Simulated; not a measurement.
# AlO (quartet): correlated methods under varied settings, part 2 of 2

Gaussian basis; the settings change from run to run. The steps go on from the part before.

## Step 9: CCSD(T)/6-31++G**

File in.yaml:

```yaml
crystal:
  periodic: [false, false, false]
  atoms:
    - {symbol: Al, position_ang: [0.000000, 0.000000, 0.000000]}
    - {symbol: O, position_ang: [0.000000, 0.000000, 1.656900]}
basis:
  gaussian: {orbitals: "6-31++G**"}
magnetization: {spin_polarized: false, initial_magnetization: 3}
hamiltonian: {xc: {name: B3LYP}}
correlation: {method: ccsd_t, electrons: valence}
```

Command:

```bash
dft run in.yaml --threads 1 --pin off --events-out ev --progress --plain --max-ram 2393MiB
```

The program printed:

```text
Functional definition: B3LYP
  name "B3LYP"
  cite "Stephens, Devlin, Chabalowski & Frisch, J. Phys. Chem. 98, 11623 (1994) doi:10.1021/j100096a001"
  cite "Becke, Phys. Rev. A 38, 3098 (1988) doi:10.1103/PhysRevA.38.3098"
  cite "Lee, Yang & Parr, Phys. Rev. B 37, 785 (1988) doi:10.1103/PhysRevB.37.785"
  cite "Vosko, Wilk & Nusair, Can. J. Phys. 58, 1200 (1980) doi:10.1139/p80-159"
  parameter a0 = 0.2
  parameter ax = 0.72
  parameter ac = 0.81
  exchange = (1 - a0 - ax)*slater_x + ax*b88_x + a0*exact_x
  correlation = (1 - ac)*vwn_rpa_c + ac*lyp_c
346 factors; integrals over basis functions are off by at most 7.4e-4 eV
mean field evaluation 1: about -8636.6676 eV, gradient 3.2e1 eV
mean field evaluation 2: about -8636.6977 eV, gradient 3.2e1 eV
mean field evaluation 4: about -8638.7492 eV, gradient 1.0e1 eV
mean field evaluation 8: about -8639.0917 eV, gradient 2.1e-1 eV
mean field evaluation 16: about -8639.0919 eV, gradient 5.6e-6 eV
mean field evaluation 32: about -8639.0919 eV, gradient 2.4e-1 eV
mean field evaluation 64: about -8634.4564 eV, gradient 7.5e0 eV
mean field -8639.09186775 eV, -317.4807703529 hartree, gradient 5.7e-6 eV, S^2 3.750000; 8 other end points of the search recorded, 0 dependent functions left out
mean field evaluation 96: about -8616.6803 eV, gradient 4.5e-1 eV
mean field evaluation 128: about -8612.9403 eV, gradient 6.0e0 eV
mean field evaluation 160: about -8616.6405 eV, gradient 1.6e-4 eV
6 core orbitals not correlated: weight in the atoms' cores, before any rotation towards them, 1.000 or more for the frozen orbitals, at most 0.000 for the correlated occupied ones
reference -8616.37893442 eV, -316.6460854487 hartree; 6, 3 occupied and 30, 33 virtual orbitals, 346 factors
second order -4.64869636 eV of doubles, -0.30645183 eV of singles
cycle   1  -4.93863723 eV  change    1.2e-2 eV  update   7.5e-2
cycle   2  -5.07988267 eV  change   -1.4e-1 eV  update   3.0e-2
cycle   3  -5.13211656 eV  change   -5.2e-2 eV  update   1.1e-2
cycle   4  -5.13807361 eV  change   -6.0e-3 eV  update   6.1e-3
cycle   5  -5.13936199 eV  change   -1.3e-3 eV  update   4.5e-3
cycle   6  -5.14239305 eV  change   -3.0e-3 eV  update   3.2e-3
cycle   7  -5.14421761 eV  change   -1.8e-3 eV  update   2.2e-3
cycle   8  -5.14496513 eV  change   -7.5e-4 eV  update   1.4e-3
cycle   9  -5.14517506 eV  change   -2.1e-4 eV  update   6.3e-4
cycle  10  -5.14513056 eV  change    4.5e-5 eV  update   2.7e-4
cycle  11  -5.14520083 eV  change   -7.0e-5 eV  update   1.3e-4
cycle  12  -5.14518663 eV  change    1.4e-5 eV  update   6.2e-5
cycle  13  -5.14521468 eV  change   -2.8e-5 eV  update   2.8e-5
cycle  14  -5.14520595 eV  change    8.7e-6 eV  update   1.3e-5
cycle  15  -5.14520611 eV  change   -1.7e-7 eV  update   6.0e-6
perturbative correction -0.14155410 eV, -0.0052020171 hartree
Total energy: -8621.66569464 eV, -316.8403703030 hartree
```

It took 2.8 s on 1 thread of Intel Xeon 6975P-C, shared host.

From the report: correlation -5.2868 eV; T1 0.021; largest double amplitude 0.05. The orbitals are Kohn-Sham ones, so correlation energy and T1 don't compare with those on Hartree-Fock orbitals.

## Step 10: CCSDT(Q) on ROHF/6-31G

File in.yaml:

```yaml
crystal:
  periodic: [false, false, false]
  atoms:
    - {symbol: Al, position_ang: [0.000000, 0.000000, 0.000000]}
    - {symbol: O, position_ang: [0.000000, 0.000000, 1.656900]}
basis:
  gaussian: {orbitals: 6-31G}
magnetization: {spin_polarized: false, initial_magnetization: 3}
hamiltonian: {pseudopotentials: {relativity: none}}
correlation: {method: ccsdt_q, electrons: outside_noble_gas}
```

Launched as before.

The program printed:

```text
Functional definition: HF
  name "HF"
  cite "Fock, Z. Phys. 61, 126 (1930) doi:10.1007/BF01340294"
  parent pbe
  exchange = exact_x
  correlation = 0
390 factors; integrals over basis functions are off by at most 1.1e-7 eV
mean field evaluation 1: about -8614.1260 eV, gradient 1.2e1 eV
mean field evaluation 2: about -8614.2008 eV, gradient 1.2e1 eV
mean field evaluation 4: about -8615.1498 eV, gradient 2.8e0 eV
mean field evaluation 8: about -8615.2062 eV, gradient 2.1e-1 eV
mean field evaluation 16: about -8615.2567 eV, gradient 3.9e-1 eV
mean field evaluation 32: about -8615.0813 eV, gradient 2.8e0 eV
mean field evaluation 64: about -8615.2066 eV, gradient 2.0e-2 eV
mean field evaluation 96: about -8615.2067 eV, gradient 3.0e-3 eV
mean field evaluation 128: about -8615.5000 eV, gradient 6.3e-2 eV
mean field evaluation 160: about -8613.0718 eV, gradient 3.2e0 eV
mean field evaluation 192: about -8615.3785 eV, gradient 1.3e0 eV
mean field evaluation 224: about -8615.4847 eV, gradient 1.4e0 eV
mean field evaluation 256: about -8615.4999 eV, gradient 4.4e-6 eV
mean field evaluation 288: about -8615.4999 eV, gradient 3.1e-2 eV
mean field evaluation 320: about -8612.2619 eV, gradient 2.6e-1 eV
mean field evaluation 352: about -8610.1407 eV, gradient 4.4e-4 eV
mean field evaluation 384: about -8609.9489 eV, gradient 8.4e-1 eV
mean field evaluation 416: about -8612.0900 eV, gradient 9.6e-3 eV
mean field evaluation 448: about -8615.4422 eV, gradient 2.5e0 eV
mean field evaluation 480: about -8615.2067 eV, gradient 2.4e-3 eV
mean field evaluation 512: about -8612.2625 eV, gradient 5.9e-2 eV
mean field evaluation 544: about -8612.0900 eV, gradient 2.1e-2 eV
mean field evaluation 576: about -8614.6240 eV, gradient 5.0e0 eV
mean field evaluation 608: about -8615.4999 eV, gradient 1.0e-3 eV
mean field evaluation 640: about -8612.2624 eV, gradient 1.6e-2 eV
mean field evaluation 672: about -8610.1810 eV, gradient 8.7e-1 eV
mean field evaluation 704: about -8610.1797 eV, gradient 1.0e-2 eV
mean field evaluation 736: about -8612.0934 eV, gradient 2.6e-1 eV
mean field evaluation 768: about -8615.4071 eV, gradient 2.4e0 eV
mean field evaluation 800: about -8615.2067 eV, gradient 7.3e-3 eV
mean field evaluation 832: about -8613.9943 eV, gradient 5.4e-1 eV
mean field evaluation 864: about -8612.0900 eV, gradient 7.7e-3 eV
mean field evaluation 896: about -8612.2625 eV, gradient 3.0e-2 eV
mean field evaluation 928: about -8609.7583 eV, gradient 1.5e0 eV
mean field evaluation 960: about -8610.1797 eV, gradient 3.9e-3 eV
mean field evaluation 992: about -8610.1797 eV, gradient 1.5e-4 eV
mean field evaluation 1024: about -8608.6947 eV, gradient 1.9e1 eV
mean field evaluation 1056: about -8609.9663 eV, gradient 1.8e-1 eV
mean field evaluation 1088: about -8610.1798 eV, gradient 1.2e-1 eV
mean field evaluation 1120: about -8615.5068 eV, gradient 8.7e-1 eV
mean field evaluation 1152: about -8614.0145 eV, gradient 4.2e-3 eV
mean field evaluation 1184: about -8612.0890 eV, gradient 2.4e-1 eV
mean field evaluation 1216: about -8607.4980 eV, gradient 5.1e-4 eV
mean field evaluation 1248: about -8612.2624 eV, gradient 3.6e-6 eV
mean field -8615.49986829 eV, -316.6137803642 hartree, gradient 2.2e-6 eV, S^2 3.750000; 16 other end points of the search recorded, 0 dependent functions left out
mean field evaluation 1280: about -8610.8090 eV, gradient 2.0e1 eV
mean field evaluation 1312: about -8615.2131 eV, gradient 3.3e0 eV
mean field evaluation 1344: about -8614.0652 eV, gradient 2.7e-3 eV
determinant -8615.49986829 eV, -316.6137803642 hartree, with singles and doubles -8618.43833203 eV, -316.7217669147 hartree
determinant -8615.20667139 eV, -316.6030055767 hartree, with singles and doubles -8618.09589357 eV, -316.7091825335 hartree
determinant -8614.01451729 eV, -316.5591947218 hartree, with singles and doubles -8616.89631372 eV, -316.6650987870 hartree
determinant -8612.26240859 eV, -316.4948059147 hartree, with singles and doubles -8614.74670808 eV, -316.5861022367 hartree
determinant -8612.09001464 eV, -316.4884705537 hartree, with singles and doubles -8615.35507311 eV, -316.6084592395 hartree
determinant -8615.49986829 eV, -316.6137803642 hartree, with singles and doubles -8618.46596390 eV, -316.7227823673 hartree
determinant -8615.20667139 eV, -316.6030055767 hartree, with singles and doubles -8618.10223505 eV, -316.7094155787 hartree
6 core orbitals not correlated: weight in the atoms' cores, before any rotation towards them, 1.000 or more for the frozen orbitals, at most 0.000 for the correlated occupied ones
reference -8615.49986829 eV, -316.6137803642 hartree; 6, 3 occupied and 10, 13 virtual orbitals, 390 factors
second order -2.63857515 eV of doubles, -0.01973593 eV of singles
cycle   1  -2.75266464 eV  change   -9.4e-2 eV  update   7.1e-2
cycle   2  -2.87854603 eV  change   -1.3e-1 eV  update   3.6e-2
cycle   3  -2.98472581 eV  change   -1.1e-1 eV  update   2.5e-2
cycle   4  -3.00280018 eV  change   -1.8e-2 eV  update   1.4e-2
cycle   5  -3.00528608 eV  change   -2.5e-3 eV  update   1.1e-2
cycle   6  -3.00862036 eV  change   -3.3e-3 eV  update   1.0e-2
cycle   7  -3.01679895 eV  change   -8.2e-3 eV  update   9.8e-3
cycle   8  -3.02407148 eV  change   -7.3e-3 eV  update   9.7e-3
cycle   9  -3.04406573 eV  change   -2.0e-2 eV  update   9.6e-3
cycle  10  -3.09305413 eV  change   -4.9e-2 eV  update   9.3e-3
cycle  11  -3.19038570 eV  change   -9.7e-2 eV  update   8.1e-3
cycle  12  -3.19360907 eV  change   -3.2e-3 eV  update   4.7e-3
cycle  13  -3.20941592 eV  change   -1.6e-2 eV  update   3.4e-3
cycle  14  -3.23065472 eV  change   -2.1e-2 eV  update   1.8e-3
cycle  15  -3.21524083 eV  change    1.5e-2 eV  update   1.0e-3
cycle  16  -3.22591998 eV  change   -1.1e-2 eV  update   8.2e-4
cycle  17  -3.22394573 eV  change    2.0e-3 eV  update   3.7e-4
cycle  18  -3.22173460 eV  change    2.2e-3 eV  update   1.7e-4
cycle  19  -3.22306952 eV  change   -1.3e-3 eV  update   1.6e-4
cycle  20  -3.22340783 eV  change   -3.4e-4 eV  update   5.6e-5
cycle  21  -3.22343761 eV  change   -3.0e-5 eV  update   2.0e-5
cycle  22  -3.22345151 eV  change   -1.4e-5 eV  update   1.4e-5
cycle  23  -3.22345814 eV  change   -6.6e-6 eV  update   9.0e-6
cycle  24  -3.22346282 eV  change   -4.7e-6 eV  update   4.4e-6
cycle  25  -3.22346324 eV  change   -4.2e-7 eV  update   2.5e-6
cycle  26  -3.22346175 eV  change    1.5e-6 eV  update   1.5e-6
cycle  27  -3.22345965 eV  change    2.1e-6 eV  update   8.7e-7
cycle  28  -3.22345933 eV  change    3.2e-7 eV  update   5.4e-7
cycle  29  -3.22345827 eV  change    1.1e-6 eV  update   3.3e-7
perturbative correction -0.02619784 eV, -0.0009627529 hartree
WARN: these amplitudes may be one of several solutions (largest doubles amplitude 0.71, level shift 0.00 eV)
Total energy: -8618.74952440 eV, -316.7332030234 hartree
```

Wall time 3.4 s (1 thread of Intel Xeon 6975P-C, shared host).

From the report: correlation -3.2497 eV; T1 0.031; largest double amplitude 0.71. The report flags that the cluster equations may have other roots.

## Step 11: The runs in one table

 † marks a result that the program doubts.

| level | correlated | functions | energy (eV) | time |
| --- | --- | --- | --- | --- |
| NEVPT2(3,5)/cc-pVDZ | outside noble gas | 32 | -8621.5096 | 2.4 s |
| BCCD(T) on ROHF/STO-3G | outside noble gas | 14 | -8509.0824 | 0.27 s |
| NEVPT4(SD)(7,8)/6-31G | valence | 22 | -8618.4338 | 5.5 s |
| CCSD(T) on UHF/6-31G | all | 22 | -8618.6651 | 2 s |
| CISD/6-31++G** | outside noble gas | 42 | -8621.4420 | 3.7 s |
| BCCD(T) on ROHF/aug-cc-pVDZ | outside noble gas | 50 | -8622.5474 | 1.3 s |
| CISD/STO-3G | outside noble gas | 14 | -8509.0650 | 0.12 s |
| CCSD(T)/6-31++G** (on B3LYP orbitals) | valence | 42 | -8621.6657 | 2.8 s |
| CCSDT(Q) on ROHF/6-31G † | outside noble gas | 22 | -8618.7495 | 3.4 s |

## Step 12: What came out

What follows sums up all 2 parts.

```
quantity                         value
    runs                             9
quickest           CISD/STO-3G, 0.12 s
 slowest  NEVPT4(SD)(7,8)/6-31G, 5.5 s
```

In words: Total energies in different bases, with other cores or another treatment of relativity can't be set against each other. NEVPT4(SD)(7,8)/6-31G took 46 times as long as CISD/STO-3G; the jobs differ in more than the method.
